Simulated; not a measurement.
Te2Pt (P-3m1): measured values beside static-lattice DFT from the program (plane waves, PAW), each functional on its own relaxed cell.

Basis and source of the measured values:
- a, c: temperature not stated; as given in arXiv:2312.15371

```csv
quantity,measured,LDA,PBE+D3(BJ)
a (Å),4.026,4.020,4.053
c (Å),5.221,5.091,5.090
```

Where the basis is not the static lattice, differences also hold thermal and zero-point effects, which the calculations leave out.

Weakly bound layers, chains or molecules computed without a dispersion correction, so cells and soft constants are ill determined: Te2Pt, P-3m1 (Te on 2d, Pt on 1a) with LDA. All cells were relaxed under the symmetry of their starts (and spin orders); stability against distortions was not tested throughout. Rows with no word on spin ran without spin polarisation. Scalar-relativistic: spin–orbit coupling is off unless named, which matters more the heavier the elements.

Potentials: the earlier of the program's two PAW sets. The files were generated under PBE; for other functionals the program regenerates the frozen cores, and for LDA and PBEsol the local potential too.

The program is a plane-wave DFT code.
